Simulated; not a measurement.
For chalcopyrite AgAlSe2, PBEsol (PAW) gives:

| Item | Result |
|---|---|
| equilibrium lattice constant a | 5.907 Å |
| c axis length | 11.029 Å |
| cohesive energy | 3.80 eV/atom |
| band gap at the measured cell (atoms relaxed with PBEsol) | 1.11 eV |
| formation enthalpy | -0.570 eV/atom |

Question: What does HSE06 (plane waves, PAW) give for the same quantities?

Answer: 
- lattice constant a: 6.009 Å (rises by 1.7 %)
- lattice parameter c: 10.993 Å (decreases by 0.3 %)
- cohesive energy: 3.42 eV/atom (decreases by 0.38 eV/atom)
- band gap at the measured cell (atoms relaxed with PBEsol): 2.29 eV (increases by 1.18 eV)
- formation enthalpy: -0.771 eV/atom (moves by -0.201 eV/atom)

For comparison: band gap 2.55 eV (measured, temperature not stated, no zero-point or thermal correction, direct or pseudo-direct at Γ; as tabulated in Ghosh et al. (2024), arXiv:2401.16805).

Changes are worked out from the printed values.

Unless a cell is named, each level is at its own relaxed cell (PBEsol 24.05, HSE06 24.81 Å³/atom).

Spin–orbit coupling is included only where a level's name says +SOC; with heavier elements it mostly lowers gaps and can invert bands. Density-functional gaps are differences of (generalised) Kohn–Sham levels.

The program's density-functional and Hartree–Fock values are scalar-relativistic unless marked +SOC, with PAW data made under PBE.

The program is a first-principles code.
